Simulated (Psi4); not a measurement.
# HNO (nitroxyl) at HSE06/def2-TZVPPD

What is the energy change on altering one bond length of HNO (nitroxyl) at HSE06/def2-TZVPPD? 

The calculation is run with Psi4 1.11.

1 further run of the same task is left out (set aside as unsound or not needed).

**The experiment to reproduce.**

NIST CCCBDB quotes, for the gas: dipole moment 1.67 D.

How close the calculation comes is told below.

### 1 The molecule

HNO has 3 atoms, charge 0, and is taken as a singlet. As SMILES, `N=O`. The coordinates come from a PBE0-D4/def2-TZVP relaxation.

Bond lengths: N1–O2 1.190 Å, N1–H3 1.063 Å. Angles: O2–N1–H3 108.9°.

### 2 Energy and gradient at HSE06/def2-TZVPPD

File calc.dat:

```
memory 2200 mb

molecule m {
  N     -0.283700     0.312790    -0.117160
  O      0.755300     0.397200     0.456500
  H     -0.471600    -0.709980    -0.339350
  symmetry c1
}

set basis def2-TZVPPD
set puream true
set e_convergence 1e-09
set d_convergence 1e-08
set scf_type pk
set dft_radial_points 99
set dft_spherical_points 590

e, wfn = gradient("hse06", return_wfn=True)
oeprop(wfn, "MULLIKEN_CHARGES", "WIBERG_LOWDIN_INDICES", "QUADRUPOLE", title="HSE06")
```

Command:

```sh
$ psi4 calc.dat calc.out -n 1
```

calc.out:

```text
[...]
  Running in c1 symmetry.
[...]
  Nuclear repulsion =   30.697191710216298
[...]
  Multiplicity = 1
[...]
  Nalpha       = 8
  Nbeta        = 8
[...]
    Number of basis functions: 94
[...]
   @RKS iter   1:  -130.34471551275371   -2.82970e-01   3.92170e-03 DIIS/ADIIS
[...]
   @RKS iter  10:  -130.39964166813280    9.66338e-13   1.36524e-09 DIIS
[...]
    Orbital Energies [Eh]
    ---------------------
    Doubly Occupied:
       1A    -19.280820     2A    -14.499050     3A     -1.207976
       4A     -0.735365     5A     -0.546004     6A     -0.476124
       7A     -0.465234     8A     -0.246730
[...]
  @RKS Final Energy:  -130.39964166813280
   => Energetics <=
    Nuclear Repulsion Energy =             30.6971917102162983
    One-Electron Energy =                -238.5583929994078574
    Two-Electron Energy =                  89.5704913878778939
    DFT Exchange-Correlation Energy =     -12.1089317668191221
    Empirical Dispersion Energy =           0.0000000000000000
    VV10 Nonlocal Energy =                  0.0000000000000000
    Total Energy =                       -130.3996416681328014
[...]
  -Total Gradient:
     Atom            X                  Y                   Z
    ------   -----------------  -----------------  -----------------
       1        0.000172440658     0.001956825866    -0.000000000015
       2        0.000175739821    -0.000112039838     0.000000000005
       3       -0.000348962327    -0.001860091359     0.000000000012
[...]
 Multipole Moments:
 ------------------------------------------------------------------------------------
     Multipole            Electronic (a.u.)      Nuclear  (a.u.)        Total (a.u.)
 ------------------------------------------------------------------------------------
 L = 1.  Multiply by 2.5417464519 to convert [e a0] to [Debye]
 Dipole X            :          0.5116828           -0.8153048           -0.3036220
 Dipole Y            :          0.4077521           -0.9732402           -0.5654881
 Dipole Z            :         -0.0000000           -0.0000000           -0.0000000
 Magnitude           :                                                    0.6418435
 L = 2.  Multiply by 1.3450342976 to convert [e a0^2] to [Debye ang]
 Quadrupole XX       :        -30.5522241           21.5565033           -8.9957208
 Quadrupole XY       :         -3.5848456            4.6414474            1.0566019
[...]
  Mulliken Charges: (a.u.)
   Center  Symbol    Alpha    Beta     Spin     Total
       1     N     3.47328  3.47328  0.00000  0.05344
       2     O     4.10047  4.10047  0.00000 -0.20095
       3     H     0.42624  0.42624  0.00000  0.14751
   Total alpha =  8.00000, Total beta =  8.00000, Total charge =  0.00000
  Wiberg Bond Indices using Orthogonal Lowdin Orbitals:
[...]
```

It took 50 s on 1 thread of Intel Xeon at 2.50GHz (Skylake/Cascade Lake), shared host; peak memory 0.88 GiB.

### 3 The distorted shape at the same level

File hno.dat:

```
memory 2200 mb

molecule {
  N     -0.227324     0.619652    -0.050496
  O      0.811676     0.704062     0.523164
  H     -0.471600    -0.709980    -0.339350
  units angstrom
  symmetry c1
  no_reorient
  no_com
}

set basis def2-TZVPPD
set puream true
set e_convergence 1e-09
set d_convergence 1e-08
set scf_type pk
set dft_radial_points 99
set dft_spherical_points 590

e, wfn = gradient("hse06", return_wfn=True)
oeprop(wfn, "MULLIKEN_CHARGES", "MAYER_INDICES", "LOWDIN_CHARGES")
print_variables()
```

Command:

```sh
$ psi4 -n 1 hno.dat hno.out
```

hno.out:

```text
[...]
  Running in c1 symmetry.
[...]
  Nuclear repulsion =   29.605711767497866
[...]
  Multiplicity = 1
[...]
  Nalpha       = 8
  Nbeta        = 8
[...]
    Number of basis functions: 94
[...]
   @RKS iter   1:  -130.31176506212188   -3.55285e-01   4.00178e-03 ADIIS/DIIS
[...]
   @RKS iter  10:  -130.37192098844869   -1.77920e-11   6.87929e-09 DIIS
[...]
    Orbital Energies [Eh]
    ---------------------
    Doubly Occupied:
       1A    -19.303069     2A    -14.534723     3A     -1.219837
       4A     -0.700015     5A     -0.528120     6A     -0.488520
       7A     -0.478221     8A     -0.251349
[...]
  @RKS Final Energy:  -130.37192098844869
   => Energetics <=
    Nuclear Repulsion Energy =             29.6057117674978656
    One-Electron Energy =                -236.2825867256597121
    Two-Electron Energy =                  88.3331773277716792
    DFT Exchange-Correlation Energy =     -12.0282233580585185
    Empirical Dispersion Energy =           0.0000000000000000
    VV10 Nonlocal Energy =                  0.0000000000000000
    Total Energy =                       -130.3719209884486929
[...]
 Multipole Moments:
 ------------------------------------------------------------------------------------
     Multipole            Electronic (a.u.)      Nuclear  (a.u.)        Total (a.u.)
 ------------------------------------------------------------------------------------
 L = 1.  Multiply by 2.5417464519 to convert [e a0] to [Debye]
 Dipole X            :         -8.4733232            8.3725072           -0.1008160
 Dipole Y            :        -17.7752936           17.4990151           -0.2762785
 Dipole Z            :         -6.6870301            6.5998496           -0.0871805
 Magnitude           :                                                    0.3067477
[...]
  -Total Gradient:
     Atom            X                  Y                   Z
    ------   -----------------  -----------------  -----------------
       1       -0.032347029332     0.058942419670    -0.010621267592
       2        0.042071226242     0.001618591433     0.023017125637
       3       -0.009722712506    -0.060570058002    -0.012396116243
[...]
  Mulliken Charges: (a.u.)
   Center  Symbol    Alpha    Beta     Spin     Total
       1     N     3.45593  3.45593  0.00000  0.08814
       2     O     4.08204  4.08204  0.00000 -0.16409
       3     H     0.46203  0.46203  0.00000  0.07595
   Total alpha =  8.00000, Total beta =  8.00000, Total charge = -0.00000
  Lowdin Charges: (a.u.)
   Center  Symbol    Alpha    Beta     Spin     Total
       1     N     3.48986  3.48986  0.00000  0.02027
       2     O     4.03478  4.03478  0.00000 -0.06957
       3     H     0.47535  0.47535  0.00000  0.04929
[...]
```

It took 59 s on 1 thread of Intel Xeon at 2.50GHz (Skylake/Cascade Lake), shared host; peak memory 0.87 GiB.

### 4 What came out

At HSE06/def2-TZVPPD:

```
                                                         quantity          value
                                        first shape: total energy  -130.39964 Eh
                                       first shape: dipole moment         1.63 D
                                         first shape: HOMO energy       -6.71 eV
                                         first shape: LUMO energy       -3.23 eV
                                       first shape: HOMO–LUMO gap        3.48 eV
                            first shape: largest force on an atom     0.101 eV/Å
                                    distorted shape: total energy  -130.37192 Eh
                                   distorted shape: dipole moment         0.78 D
                                     distorted shape: HOMO energy       -6.84 eV
                                     distorted shape: LUMO energy       -3.45 eV
                                   distorted shape: HOMO–LUMO gap        3.39 eV
                        distorted shape: largest force on an atom     3.500 eV/Å
energy change with the N1–H3 bond stretched from 1.063 to 1.382 Å       0.754 eV
```

What this shows: With the N1–H3 bond stretched from 1.063 to 1.382 Å the energy rises by 0.75 eV (17.4 kcal/mol). The first shape isn't relaxed at this level, so the change isn't measured from a minimum. Mulliken charges (first shape) run from -0.20 on O2 to +0.15 on H3; in a basis this large or diffuse they mean little. Experiment gives 1.67 D for the dipole moment (NIST CCCBDB), so the computed value is 0.04 D (2.3 %) too low.
